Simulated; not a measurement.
Data sheet: LaAlO3 (DFT)

LaAlO3:
```yaml
crystal:
  lattice:
    - [2.67909, 1.54678, 4.35595]
    - [-2.67909, 1.54678, 4.35595]
    - [0.00000, -3.09355, 4.35595]
  atoms:
    - { symbol: La, position: [0.25000, 0.25000, 0.25000] }
    - { symbol: La, position: [0.75000, 0.75000, 0.75000] }
    - { symbol: Al, position: [0.00000, 0.00000, 0.00000] }
    - { symbol: Al, position: [0.50000, 0.50000, 0.50000] }
    - { symbol: O, position: [0.78435, 0.71565, 0.25000] }
    - { symbol: O, position: [0.25000, 0.78435, 0.71565] }
    - { symbol: O, position: [0.71565, 0.25000, 0.78435] }
    - { symbol: O, position: [0.21565, 0.28435, 0.75000] }
    - { symbol: O, position: [0.75000, 0.21565, 0.28435] }
    - { symbol: O, position: [0.28435, 0.75000, 0.21565] }
```

Space group R-3c (No. 167); conventional cell a = 5.358 Å, b = 5.358 Å, c = 13.068 Å, α = 90.00°, β = 90.00°, γ = 120.00°.

Method: plane-wave PAW HSE06. Geometry: relaxed at this level of theory. Other levels are named where they apply.

**Cell and energy**

| Quantity | Result |
|---|---|
| Volume per atom | 10.83 Å³ |
| Density | 6.56 g/cm³ |

**Electronic structure**

| Quantity | Result |
|---|---|
| Band gap | 5.46 eV (indirect) |
| Valence-band maximum | at F |
| Conduction-band minimum | at Γ |
| Smallest direct gap on the standard path | 5.50 eV |
| Gap with spin–orbit coupling | 5.46 eV (at the special points and the edges found without it) |

**Mechanics**

| Property | Value |
|---|---|
| Bulk modulus (Birch–Murnaghan fit) | 199 GPa |
| Pressure derivative B′ | 4.3 |

**Charges**

| Quantity | Result |
|---|---|
| Bader charges | La +2.20, Al +2.58, O -1.59 e |

Measured values beside these (the calculation is for a static lattice, so differences also hold thermal and zero-point effects unless the basis says static lattice):

| quantity | measured | HSE06 | basis and source |
|---|---|---|---|
| a (Å) | 5.360 | 5.358 | 0 K or low temperature; 4 K; as given in arXiv:2109.13345 |
| c (Å) | 13.086 | 13.068 | 0 K or low temperature; 4 K; as given in arXiv:2109.13345 |

Symmetry was held in the HSE06 relaxation. The hybrid was solved on a coarse mesh, the path and, where they were found, the r²SCAN edge points; its band edges are the extreme levels among these. Spin–orbit coupling is left out wherever it is not named.

Potentials: the later of the program's two PAW sets.
